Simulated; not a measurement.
**AlH3: inputs that go wrong**

2 inputs were typed for AlH3. Each is run as it stands; the log then has to tell whether the result can be used.

Program: an electronic-structure code, Gaussian basis. Level of theory: the settings change from run to run. These are calculated values, not measurements.

### Step 1. The geometry

An earlier PBE0-D4 in a triple-zeta def2 set relaxation fixed the geometry.

4 atoms, charge 0, spin multiplicity 1.

Atoms are counted from 1 here; the program's logs count them from 0.

Bond lengths: Al1–H2 1.586 Å, Al1–H3 1.586 Å, Al1–H4 1.586 Å. Angles: H2–Al1–H3 120.0°, H2–Al1–H4 120.0°, H3–Al1–H4 120.0°.

### Step 2. Attempt 1

File in.yaml:

```yaml
crystal:
  periodic: [false, false, false]
  atoms:
    - {symbol: Al, position_ang: [0.000001, 0.000000, 0.000018]}
    - {symbol: H, position_ang: [2.995992, -0.058865, 0.028198]}
    - {symbol: H, position_ang: [-1.446806, 2.624045, -0.036888]}
    - {symbol: H, position_ang: [-1.549187, -2.565180, 0.008653]}
basis:
  gaussian: {orbitals: cc-pVDZ}
total_charge: 1
magnetization: {spin_polarized: true, initial_magnetization: 1}
hamiltonian: {xc: {name: SPW92}}
scf: {lower_state_search: off}
```

Command:

```console
$ dft run in.yaml --threads 4 --pin off --events-out ev --progress --plain --max-ram 3916MiB
```

Standard output:

```text
Functional definition: SPW92
  name "SPW92"
  cite "Dirac, Proc. Camb. Phil. Soc. 26, 376 (1930) doi:10.1017/S0305004100016108"
  cite "Slater, Phys. Rev. 81, 385 (1951) doi:10.1103/PhysRev.81.385"
  cite "Perdew & Wang, Phys. Rev. B 45, 13244 (1992) doi:10.1103/PhysRevB.45.13244"
  exchange = slater_x
  correlation = pw_c
these checks for a lower state are left out or cut short: stability, starts, cluster_reference, orbital_swaps, neighbouring_geometries, increment
308 factors; integrals over basis functions are off by at most 6.1e-4 eV
mean field evaluation 1: about -6597.6783 eV, gradient 6.9e0 eV
mean field evaluation 2: about -6590.0826 eV, gradient 1.3e1 eV
mean field evaluation 4: about -6599.1281 eV, gradient 4.3e0 eV
mean field evaluation 8: about -6599.7044 eV, gradient 2.6e-1 eV
mean field evaluation 16: about -6599.7064 eV, gradient 2.9e-5 eV
mean field -6599.70638890 eV, -242.5347363503 hartree, gradient 9.2e-7 eV, S^2 1.709350; 0 other end points of the search recorded, 0 dependent functions left out
reference -6599.70642832 eV, -242.5347377992 hartree; 8, 7 occupied and 25, 26 virtual orbitals, 308 factors
Total energy: -6599.70642832 eV, -242.5347377992 hartree
Checks for a lower state left out: stability, starts, cluster_reference, orbital_swaps, neighbouring_geometries, increment
```

Wall time 0.15 s (4 threads of Arm Neoverse V2, shared host).

Diagnosis: The run converged, but a converged run isn't a right one. The coordinates are in bohr but typed as ångström. The shortest distance is 3.00 Å (Al1–H4), against 1.59 Å in the relaxed molecule. It also asks for charge 1 and multiplicity 2, another species or state than the molecule above. Its energy is no property of the relaxed molecule. To mend it, take the coordinates from the file in ångström, and set charge and spin to those of the species named.

### Step 3. Attempt 2

File in.yaml:

```yaml
crystal:
  periodic: [false, false, false]
  atoms:
    - {symbol: Al, position_ang: [0.000000, 0.000000, 0.000007]}
    - {symbol: H, position_ang: [0.951246, -0.021805, 0.010445]}
    - {symbol: H, position_ang: [-0.459370, 0.972009, -0.013664]}
    - {symbol: H, position_ang: [-0.573856, -0.950204, 0.003205]}
basis:
  gaussian: {orbitals: STO-3G}
total_charge: 1
magnetization: {spin_polarized: true, initial_magnetization: 1}
hamiltonian: {xc: {name: PBE0}, dispersion: d3bjatm}
output: {forces: true}
```

Same command.

Standard output, shortened:

```text
Functional definition: PBE0
  name "PBE0"
  cite "Adamo & Barone, J. Chem. Phys. 110, 6158 (1999) doi:10.1063/1.478522"
  cite "Perdew, Burke & Ernzerhof, Phys. Rev. Lett. 77, 3865 (1996) doi:10.1103/PhysRevLett.77.3865"
  parent pbe
[...]
128 factors; integrals over basis functions are off by at most 7.0e-5 eV
[...]
mean field -6537.41121310 eV, -240.2454308650 hartree, gradient 4.3e-5 eV, S^2 0.754171; 2 other end points of the search recorded, 0 dependent functions left out
[...]
reference -6537.41122300 eV, -240.2454312288 hartree; 8, 7 occupied and 4, 5 virtual orbitals, 128 factors
Total energy: -6537.43754751 eV, -240.2463986368 hartree
Atom 0 at     0.000000     0.000000     0.000007 Å, force   -19.249911    -3.256879    -0.190365 eV/Å
Atom 1 at     0.951246    -0.021805     0.010445 Å, force    36.964535    -0.694139     0.403910 eV/Å
Atom 2 at    -0.459370     0.972009    -0.013664 Å, force    -8.575843    21.570427    -0.287474 eV/Å
Atom 3 at    -0.573856    -0.950204     0.003205 Å, force    -9.138780   -17.619409     0.073928 eV/Å
Dipole moment:     0.144070     0.020063     0.001022 e Å
```

Wall time 0.15 s (4 threads of Arm Neoverse V2, shared host).

What is wrong: It ended without an error, which proves nothing about the input. The geometry is squeezed well below its size. The shortest distance is 0.95 Å (Al1–H2), against 1.59 Å in the relaxed molecule. It also asks for charge 1 and multiplicity 2, another species or state than the molecule above. Its energy is no property of the relaxed molecule. Fix: use the relaxed coordinates, and set charge and spin to those of the species named.

### Step 4. Summary

| attempt | level | ended | cause | time |
| --- | --- | --- | --- | --- |
| 1 | SPW92/cc-pVDZ | converged | the coordinates are in bohr but typed as ångström | 0.15 s |
| 2 | PBE0/STO-3G | converged | the geometry is squeezed well below its size | 0.15 s |

In words: 2 converged. The dangerous case is the input that converges on a wrong geometry, charge, spin, basis or grid: often only a look at the input shows it.
